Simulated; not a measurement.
**AlNH (doublet): correlated methods under varied settings at distance N2–H3 = 0.936 Å**

Aim: run AlNH (doublet) at one geometry under a spread of methods and options, and see what each costs and gives.

Method: the settings change from run to run; program: unnamed code, Gaussian basis.

18 further runs of the same task are left out: 1 for a mislabelled method, 1 for a known fault of the program, 15 that didn't finish, 1 set aside as unsound or not needed.

## Step 1: What is computed

The geometry derives from a PBE0/def2-TZVP stationary point (not a proven minimum). One bond is set to the value named and the two fragments are kept rigid.

3 atoms, charge 0, spin multiplicity 2.

Atoms are counted from 1 here; the program's logs count them from 0.

Bond lengths: Al1–N2 1.737 Å, N2–H3 0.936 Å. Angles: Al1–N2–H3 130.8°.

## Step 2: CISD/6-31G

File in.yaml:

```yaml
crystal:
  periodic: [false, false, false]
  atoms:
    - {symbol: Al, position_ang: [0.000000, 0.034030, 0.635154]}
    - {symbol: N, position_ang: [0.000000, -0.105307, -1.096676]}
    - {symbol: H, position_ang: [0.000000, 0.552417, -1.762631]}
basis:
  gaussian: {orbitals: 6-31G, point_charges: [{charge: -1.00, position_ang: [2.711, 0.545, 0.091]}]}
magnetization: {spin_polarized: false, initial_magnetization: 1}
hamiltonian: {pseudopotentials: {relativity: none}}
correlation: {active_space: {ras: {orbitals: [10, 1, 13], electrons: 21, max_holes: 2, max_particles: 2}, fixed_orbitals: true}}
scf: {lower_state_search: light}
```

On the command line:

```console
$ dft run in.yaml --threads 1 --pin off --events-out ev --progress --plain --max-ram 2393MiB
```

Standard output:

```text
Functional definition: HF
  name "HF"
  cite "Fock, Z. Phys. 61, 126 (1930) doi:10.1007/BF01340294"
  parent pbe
  exchange = exact_x
  correlation = 0
302 factors; integrals over basis functions are off by at most 2.9e-4 eV
mean field evaluation 1: about -8071.2519 eV, gradient 4.3e1 eV
mean field evaluation 2: about -8071.2547 eV, gradient 4.3e1 eV
mean field evaluation 4: about -8077.1011 eV, gradient 3.7e0 eV
mean field evaluation 8: about -8076.7665 eV, gradient 8.6e0 eV
mean field evaluation 16: about -8078.6315 eV, gradient 2.6e-2 eV
mean field evaluation 32: about -8078.5364 eV, gradient 2.8e0 eV
mean field evaluation 64: about -8078.6287 eV, gradient 1.5e-1 eV
mean field -8078.63151010 eV, -296.8842321031 hartree, gradient 2.8e-6 eV, S^2 0.750000; 9 other end points of the search recorded, 0 dependent functions left out
reference -8078.63151010 eV, -296.8842321031 hartree; 11, 10 occupied and 13, 14 virtual orbitals, 302 factors
state -8081.99924329 eV, -297.0079940151 hartree
Total energy: -8081.99924329 eV, -297.0079940151 hartree
```

It took 4.2 s on 1 thread of Arm Neoverse V1, shared host.

From the report: 44,094 determinants.

## Step 3: CCSDT on ROHF/STO-3G

File in.yaml:

```yaml
crystal:
  periodic: [false, false, false]
  atoms:
    - {symbol: Al, position_ang: [0.000000, 0.034030, 0.635154]}
    - {symbol: N, position_ang: [0.000000, -0.105307, -1.096676]}
    - {symbol: H, position_ang: [0.000000, 0.552417, -1.762631]}
basis:
  gaussian: {orbitals: STO-3G}
magnetization: {spin_polarized: false, initial_magnetization: 1}
correlation: {method: ccsdt, electrons: outside_noble_gas}
accuracy: high
```

Same command.

Standard output (excerpt; [...] marks lines left out):

```text
Functional definition: HF
  name "HF"
  cite "Fock, Z. Phys. 61, 126 (1930) doi:10.1007/BF01340294"
  parent pbe
[...]
244 factors; integrals over basis functions are off by at most 5.9e-9 eV
[...]
mean field -7979.30072475 eV, -293.2338930704 hartree, gradient 4.4e-9 eV, S^2 0.750000; 13 other end points of the search recorded, 0 dependent functions left out
[...]
determinant -7979.30072475 eV, -293.2338930704 hartree, with singles and doubles -7981.13429272 eV, -293.3012754502 hartree
determinant -7979.09947809 eV, -293.2264973919 hartree, with singles and doubles -7981.18387518 eV, -293.3030975723 hartree
determinant -7971.82727359 eV, -292.9592488060 hartree, with singles and doubles -7975.59792996 eV, -293.0978178715 hartree
determinant -7979.30072475 eV, -293.2338930704 hartree, with singles and doubles -7981.13460675 eV, -293.3012869909 hartree
determinant -7979.09947809 eV, -293.2264973919 hartree, with singles and doubles -7981.19610936 eV, -293.3035471700 hartree
[...]
6 core orbitals not correlated: weight in the atoms' cores, before any rotation towards them, 1.000 or more for the frozen orbitals, at most 0.000 for the correlated occupied ones
reference -7979.09947809 eV, -293.2264973919 hartree; 5, 4 occupied and 4, 5 virtual orbitals, 244 factors
second order -1.31057070 eV of doubles, -0.03071899 eV of singles
cycle   1  -1.65210046 eV  change   -3.1e-1 eV  update   8.3e-2
[...]
cycle  38  -2.20110162 eV  change   4.4e-10 eV  update  3.7e-10
Total energy: -7981.30057970 eV, -293.3073863843 hartree
```

Wall time 1.6 s (1 thread of Arm Neoverse V1, shared host).

From the report: correlation -2.2011 eV; T1 0.076; largest double amplitude 0.12.

## Step 4: BCCD(T)/def2-mTZVP

in.yaml: that of step 3 with these lines changed.

```diff
@@ -7,5 +7,7 @@
 basis:
-  gaussian: {orbitals: STO-3G}
+  gaussian: {orbitals: def2-mTZVP}
 magnetization: {spin_polarized: false, initial_magnetization: 1}
-correlation: {method: ccsdt, electrons: outside_noble_gas}
+hamiltonian: {xc: {name: PBE0}}
+correlation: {method: bccd_t, electrons: outside_noble_gas}
 accuracy: high
+output: {forces: true}
```

Launched as before.

Standard output (excerpt; [...] marks lines left out):

```text
Functional definition: PBE0
  name "PBE0"
  cite "Adamo & Barone, J. Chem. Phys. 110, 6158 (1999) doi:10.1063/1.478522"
  cite "Perdew, Burke & Ernzerhof, Phys. Rev. Lett. 77, 3865 (1996) doi:10.1103/PhysRevLett.77.3865"
  parent pbe
[...]
748 factors; integrals over basis functions are off by at most 3.7e-9 eV
[...]
mean field -8096.46612030 eV, -297.5396419391 hartree, gradient 5.2e-8 eV, S^2 0.750000; 4 other end points of the search recorded, 0 dependent functions left out
[...]
6 core orbitals not correlated: weight in the atoms' cores, before any rotation towards them, 1.000 or more for the frozen orbitals, at most 0.000 for the correlated occupied ones
reference -8078.45737285 eV, -296.8778326772 hartree; 5, 4 occupied and 33, 34 virtual orbitals, 748 factors
second order -6.14035998 eV of doubles, -0.33841856 eV of singles
cycle   1  -6.19604385 eV  change    2.9e-1 eV  update   1.1e-1
[...]
cycle  31  -6.56167831 eV  change  -6.3e-10 eV  update  7.5e-10
perturbative correction -0.29233467 eV, -0.0107431009 hartree
[...]
Total energy: -8085.31138582 eV, -297.1297130082 hartree
Atom 0 at     0.000000     0.034030     0.635154 Å, force     0.000000    -0.066421     0.301653 eV/Å
Atom 1 at     0.000000    -0.105307    -1.096676 Å, force     0.000000    -3.314156     3.360024 eV/Å
Atom 2 at     0.000000     0.552417    -1.762631 Å, force    -0.000000     3.380577    -3.661677 eV/Å
Dipole moment:     0.000000     0.146188     0.236209 e Å
```

It took 18 s on 1 thread of Arm Neoverse V1, shared host; peak memory 0.25 GiB.

From the report: correlation -6.8540 eV; largest double amplitude 0.07.

## Step 5: CCSDT(Q)/B on UHF/6-31G

File in.yaml:

```yaml
crystal:
  periodic: [false, false, false]
  atoms:
    - {symbol: Al, position_ang: [0.000000, 0.034030, 0.635154]}
    - {symbol: N, position_ang: [0.000000, -0.105307, -1.096676]}
    - {symbol: H, position_ang: [0.000000, 0.552417, -1.762631]}
basis:
  gaussian: {orbitals: 6-31G}
magnetization: {spin_polarized: true, initial_magnetization: 1}
correlation: {method: ccsdt_q_b, electrons: valence}
output: {forces: true}
```

Same command.

Standard output (excerpt; [...] marks lines left out):

```text
Functional definition: HF
  name "HF"
  cite "Fock, Z. Phys. 61, 126 (1930) doi:10.1007/BF01340294"
  parent pbe
[...]
509 factors; integrals over basis functions are off by at most 1.5e-7 eV
[...]
mean field -8077.59648896 eV, -296.8461957776 hartree, gradient 4.3e-6 eV, S^2 0.924609; 15 other end points of the search recorded, 0 dependent functions left out
determinant -8077.59648896 eV, -296.8461957776 hartree, with singles and doubles -8081.28214005 eV, -296.9816409570 hartree
determinant -8077.51322282 eV, -296.8431358037 hartree, with singles and doubles -8081.00672372 eV, -296.9715195937 hartree
determinant -8076.60667889 eV, -296.8098209285 hartree, with singles and doubles -8080.92357559 eV, -296.9684639560 hartree
determinant -8076.49937362 eV, -296.8058775327 hartree, with singles and doubles -8081.16248900 eV, -296.9772438620 hartree
[...]
6 core orbitals not correlated: weight in the atoms' cores, before any rotation towards them, 1.000 or more for the frozen orbitals, at most 0.000 for the correlated occupied ones
reference -8077.59648896 eV, -296.8461957776 hartree; 5, 4 occupied and 13, 14 virtual orbitals, 509 factors
second order -2.95795889 eV of doubles, -0.00000000 eV of singles
cycle   1  -3.23482909 eV  change   -2.8e-1 eV  update   9.4e-2
[...]
cycle   6  -3.91919450 eV  change    1.1e-8 eV  update   5.0e-9
perturbative correction -0.02635751 eV, -0.0009686208 hartree
[...]
Total energy: -8081.54204097 eV, -296.9911921397 hartree
Atom 0 at     0.000000     0.034030     0.635154 Å, force     0.000000    -0.164325     1.355313 eV/Å
Atom 1 at     0.000000    -0.105307    -1.096676 Å, force    -0.000000    -3.219412     2.790565 eV/Å
Atom 2 at     0.000000     0.552417    -1.762631 Å, force     0.000000     3.383736    -4.145878 eV/Å
Dipole moment:    -0.000000     0.174024     0.185108 e Å
```

Wall time 26 s (1 thread of Arm Neoverse V1, shared host).

From the report: ⟨S²⟩ of the determinant 0.925 (pure doublet: 0.75); correlation -3.9456 eV; T1 0.098; largest double amplitude 0.14.

## Step 6: The runs in one table

Where basis and cores are those of an earlier FCI/6-31G run (-8081.5366 eV), and the state is the same kind, the miss against it is given.

| level | correlated | functions | energy (eV) | from FCI (meV) | time |
| --- | --- | --- | --- | --- | --- |
| CISD/6-31G (beside a point charge) | all | 24 | -8081.9992 |  | 4.2 s |
| CCSDT on ROHF/STO-3G | outside noble gas | 15 | -7981.3006 |  | 1.6 s |
| BCCD(T)/def2-mTZVP (on PBE0 orbitals) | outside noble gas | 44 | -8085.3114 |  | 18 s |
| CCSDT(Q)/B on UHF/6-31G | valence | 24 | -8081.5420 | -5.4 | 26 s |

## Step 7: Summary of results

| quantity | value |
| --- | --- |
| runs | 4 |
| quickest | CCSDT on ROHF/STO-3G, 1.6 s |
| slowest | CCSDT(Q)/B on UHF/6-31G, 26 s |

Total energies in different bases, with other cores or another treatment of relativity can't be set against each other. CCSDT(Q)/B on UHF/6-31G took 16 times as long as CCSDT on ROHF/STO-3G; the jobs differ in more than the method.
